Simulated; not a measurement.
**Al2H2 (singlet): trial inputs and their diagnosis at angle Al2–Al1–H3 = 101.6°**

4 inputs are run for Al2H2 (singlet) as typed; the log has to tell whether the result can be used and what must change.

Method: the settings change from run to run; program: unnamed code, Gaussian basis.

11 further runs of the same task are left out: 2 for a mislabelled method, 7 that didn't finish, 2 set aside as unsound or not needed.

**1. The system**

The geometry derives from a PBE0/def2-TZVP stationary point (not a proven minimum). One angle is set to the value named; bond lengths are kept.

4 atoms, charge 0, spin multiplicity 1.

Atoms are counted from 1 here; the program's logs count them from 0.

Bond lengths: Al1–Al2 2.635 Å, Al1–H3 1.622 Å, Al2–H4 1.622 Å. Angles: Al2–Al1–H3 101.6°, Al1–Al2–H4 120.2°.

**2. Try 1**

Input file in.yaml:

```yaml
crystal:
  periodic: [false, false, false]
  atoms:
    - {symbol: Al, position_ang: [0.000000, -0.368695, 1.273910]}
    - {symbol: Al, position_ang: [0.000000, 0.357352, -1.258803]}
    - {symbol: H, position_ang: [0.000000, 1.069133, 2.025458]}
    - {symbol: H, position_ang: [0.000000, -0.765484, -2.429877]}
basis:
  gaussian: {orbitals: def2-SVP}
magnetization: {spin_polarized: false}
correlation: {method: ccsd_t, frozen_orbitals: {Al: 0}}
output: {forces: true}
```

Launch:

```console
> dft run in.yaml --threads 1 --pin off --events-out ev --progress --plain --max-ram 2393MiB
```

Output:

```text
Functional definition: HF
  name "HF"
  cite "Fock, Z. Phys. 61, 126 (1930) doi:10.1007/BF01340294"
  parent pbe
  exchange = exact_x
  correlation = 0
Error: "frozen_orbitals" has no count for H
```

Wall time 0.06 s (1 thread of Arm Neoverse V1, shared host).

**Diagnosis.** The run was refused. The frozen-orbital counts are incomplete or too large. Cure: leave frozen_orbitals out, or give each element a count that its core has.

**3. Try 2**

Input file in.yaml:

```yaml
crystal:
  periodic: [false, false, false]
  atoms:
    - {symbol: Al, position_ang: [0.000000, -0.696723, 2.407308]}
    - {symbol: Al, position_ang: [0.000000, 0.675288, -2.378760]}
    - {symbol: H, position_ang: [0.000000, 2.020341, 3.827508]}
    - {symbol: H, position_ang: [0.000000, -1.446535, -4.591739]}
basis:
  gaussian: {orbitals: 6-31G}
correlation: {active_space: {window: {electrons: 4, orbitals: 3}, states: [{multiplicity: 1, weights: [0.5, 0.5, 0.5]}], root: 0}}
output: {forces: true}
```

Same command.

Output:

```text
Functional definition: HF
  name "HF"
  cite "Fock, Z. Phys. 61, 126 (1930) doi:10.1007/BF01340294"
  parent pbe
  exchange = exact_x
  correlation = 0
589 factors; integrals over basis functions are off by at most 1.3e-7 eV
mean field evaluation 1: about -13185.5033 eV, gradient 1.5e1 eV
mean field evaluation 2: about -13185.5038 eV, gradient 1.5e1 eV
mean field evaluation 4: about -13188.3309 eV, gradient 7.2e-1 eV
mean field evaluation 8: about -13188.3351 eV, gradient 3.9e-4 eV
mean field evaluation 16: about -13180.7586 eV, gradient 4.5e-2 eV
mean field evaluation 32: about -13181.5234 eV, gradient 1.3e1 eV
mean field evaluation 64: about -13181.6679 eV, gradient 4.5e0 eV
mean field evaluation 96: about -13180.2228 eV, gradient 1.1e1 eV
mean field -13188.33511731 eV, -484.6623761867 hartree, gradient 4.5e-6 eV, S^2 0.000000; 8 other end points of the search recorded, 0 dependent functions left out
reference -13188.33511731 eV, -484.6623761867 hartree; 14, 14 occupied and 16, 16 virtual orbitals, 589 factors
state -13187.89105454 eV, -484.6460571809 hartree
state -13186.60002931 eV, -484.5986128787 hartree
state -13186.50656471 eV, -484.5951781178 hartree
the calculation of the forces begins
Total energy: -13187.89105454 eV, -484.6460571809 hartree
Atom 0 at     0.000000    -0.696723     2.407308 Å, force    -0.000000     1.887579     0.997609 eV/Å
Atom 1 at     0.000000     0.675288    -2.378760 Å, force    -0.000000    -1.453773    -1.487467 eV/Å
Atom 2 at     0.000000     2.020341     3.827508 Å, force    -0.000000    -1.876198    -0.978970 eV/Å
Atom 3 at     0.000000    -1.446535    -4.591739 Å, force     0.000000     1.442392     1.468828 eV/Å
Dipole moment:     0.000000    -0.245984     0.432304 e Å
```

Run time: 1.5 s. Hardware: 1 thread of Arm Neoverse V1, shared host.

**Diagnosis.** The run converged, which proves nothing about the input. The coordinates are scaled by the bohr-ångström factor. The shortest distance is 3.07 Å, against 1.62 Å in the geometry of step 1. Its energy belongs to another geometry. Fix: restore the coordinates in ångström.

**4. Try 3**

Input file in.yaml:

```yaml
crystal:
  periodic: [false, false, false]
  atoms:
    - {symbol: Al, position_ang: [0.000000, -0.368695, 1.273910]}
    - {symbol: Al, position_ang: [0.000000, 0.357352, -1.258803]}
    - {symbol: H, position_ang: [0.000000, 1.069133, 2.025458]}
    - {symbol: H, position_ang: [0.000000, -0.765484, -2.429877]}
basis:
  gaussian: {orbitals: def2-SVPD}
correlation: {method: sc_nevpt2, electrons: all, active_space: {window: {electrons: 2, orbitals: 2}, states: [{multiplicity: 1, weights: [1, 1]}], root: 2}}
scf: {lower_state_search: full}
```

Launched as before.

Output:

```text
Error: the active space averages no state 2, counted from zero
```

Wall time 0.03 s (1 thread of Arm Neoverse V1, shared host).

What is wrong: The run was refused. The root asked for lies beyond the states averaged. Fix: average more states or name a lower root.

**5. Try 4**

Input file in.yaml:

```yaml
crystal:
  periodic: [false, false, false]
  atoms:
    - {symbol: Al, position_ang: [0.000000, -0.368695, 1.273910]}
    - {symbol: Al, position_ang: [0.000000, 0.357352, -1.258803]}
    - {symbol: H, position_ang: [0.000000, 1.069133, 2.025458]}
    - {symbol: H, position_ang: [0.000000, -0.765484, -2.429877]}
basis:
  gaussian: {orbitals: 6-31G}
correlation: {method: fic_mrcisd_q, electrons: all, active_space: {window: {electrons: 2, orbitals: 2}, states: [{multiplicity: 1, irrep: 12, weights: [1]}]}}
scf: {lower_state_search: light}
```

Same command.

Output:

```text
Functional definition: HF
  name "HF"
  cite "Fock, Z. Phys. 61, 126 (1930) doi:10.1007/BF01340294"
  parent pbe
  exchange = exact_x
  correlation = 0
the irreps are read with x along [0.000, 1.000, 0.000], y along [0.000, 0.000, 1.000] and z along [1.000, 0.000, 0.000] of the geometry given
614 factors; integrals over basis functions are off by at most 1.8e-7 eV
mean field evaluation 1: about -13193.1256 eV, gradient 7.3e0 eV
mean field evaluation 2: about -13193.1280 eV, gradient 7.3e0 eV
mean field evaluation 4: about -13193.5738 eV, gradient 5.0e-1 eV
mean field evaluation 8: about -13193.5766 eV, gradient 4.1e-4 eV
mean field -13193.57656692 eV, -484.8549959071 hartree, gradient 3.4e-6 eV, S^2 0.000000; 0 other end points of the search recorded, 0 dependent functions left out; unrestricted orbitals would lower it
reference -13193.57656692 eV, -484.8549959071 hartree; 14, 14 occupied and 16, 16 virtual orbitals, 614 factors
Error: the irrep 12 is not accepted for these orbitals, which take A', A'', or 1 to 2
```

Run time: 0.36 s. Hardware: 1 thread of Arm Neoverse V1, shared host.

What is wrong: The run stopped with an error. The symmetry label isn't in the molecule's group. Fix: name an irrep that the log lists.

**6. How the runs ended**

```
try                    level                ended                                                   cause    time
  1  CCSD(T) on RHF/def2-SVP              refused   the frozen-orbital counts are incomplete or too large  0.06 s
  2        CASSCF(4,3)/6-31G            converged  the coordinates are scaled by the bohr-ångström factor   1.5 s
  3    NEVPT2(2,2)/def2-SVPD              refused      the root asked for lies beyond the states averaged  0.03 s
  4      MRCISD+Q(2,2)/6-31G  stopped by an error        the symmetry label isn't in the molecule's group  0.36 s
```

2 refused, 1 converged, 1 stopped by an error. The input that converges on a wrong geometry or spin is the dangerous one: no error points at it, so geometry and ⟨S²⟩ have to be checked.
